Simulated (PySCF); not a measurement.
**C₂H₅NO: NMR shifts and spin-spin couplings**

Wanted: the NMR shifts and spin-spin couplings of C₂H₅NO (`CC(N)=O`), by calculation.

Computed with PySCF 2.14.0, with density-fitted response routines of our own, on a single molecule in the gas phase. Atoms count from 0, in the outputs and in this text.

## (1) The molecule as given

9 atoms, charge 0, multiplicity 1; geometry from: GFN2-xTB.

Bonds of the start (Å): C0–C1 1.51, C1–N2 1.36, C1–O3 1.21, C0–H4 1.09, C0–H5 1.09, C0–H6 1.09, N2–H7 1.01, N2–H8 1.00.

## (2) NMR shieldings: PBE0/pcSseg-1

What the job is given:

```
{"job": {"kind": "nmr", "xc": "PBE0", "basis": "pcSseg-1"}, "charge": 0, "multiplicity": 1}
C     -1.096235    -0.012195     0.082552
C      0.276073     0.457786    -0.351259
N      1.287500    -0.312085     0.121593
O      0.475035     1.423982    -1.048708
H     -1.187450     0.070277     1.163589
H     -1.245860    -1.050678    -0.203705
H     -1.854475     0.605889    -0.388128
H      2.235417    -0.068257    -0.110726
H      1.123557    -1.108725     0.709612
```

With the program's defaults for keys left out, this is: GIAO PBE0/pcSseg-1 NMR shielding, non-relativistic, gas phase.

**Question.** This job is followed by: B3LYP/pcJ-1 indirect spin-spin coupling, non-relativistic, gas phase. What will the session give for the following? ¹³C shifts against TMS (PBE0/pcSseg-1); ¹H shifts against TMS (PBE0/pcSseg-1, means over atoms taken as alike); ¹⁵N shifts against NH3 (PBE0/pcSseg-1); ¹⁷O shifts against H2O (PBE0/pcSseg-1); largest coupling of the table (B3LYP/pcJ-1).

**Answer**, as computed:

| quantity | value |
| --- | --- |
| ¹³C shifts against TMS (PBE0/pcSseg-1) | 169.1, 23.1 ppm |
| ¹H shifts against TMS (PBE0/pcSseg-1, means over atoms taken as alike) | 4.63, 4.41, 1.87 ppm |
| ¹⁵N shifts against NH3 (PBE0/pcSseg-1) | 113.2 ppm |
| ¹⁷O shifts against H2O (PBE0/pcSseg-1) | 441.6 ppm |
| measured, and computed on the same scale | C0 δ 22.3, 23.1; H4 δ 2.02, 1.87 ppm |
| largest coupling of the table (B3LYP/pcJ-1) | ¹J(C,H) C0–H4, 133.9 Hz |

**Reading.** At PBE0/pcSseg-1: The largest span, 718 ppm, is at O3, where the paramagnetic term is -505 ppm. The one measured ¹³C shift is missed by +0.8 ppm (computed less measured, unscaled). The one measured ¹H shift is missed by -0.15 ppm (computed less measured, unscaled). Vibration, temperature and solvent are missing from the calculation, and it holds one conformer, so part of the miss against the measured shifts is not the functional's. Of the pairs tabulated at B3LYP/pcJ-1, C0–H4 (mean over like pairs) couples most strongly (133.9 Hz; Fermi contact 131.8 Hz).

**Sources of the measured values.**

From Pretsch, Buehlmann, Badertscher, Structure Determination of Organic Compounds, 4th ed. (2009), for a solution: ¹³C shift of C0 against TMS 22.3 ppm; ¹H shift of H4, H5, H6 against TMS 2.02 ppm.

Wall time of the runs with 9 atoms in the input: PBE0/pcSseg-1 NMR shielding, 6.2 s; B3LYP/pcJ-1 indirect spin-spin coupling, 17 s. They ran on one thread (processor not recorded). The times give a sense of scale, and aren't a controlled comparison.
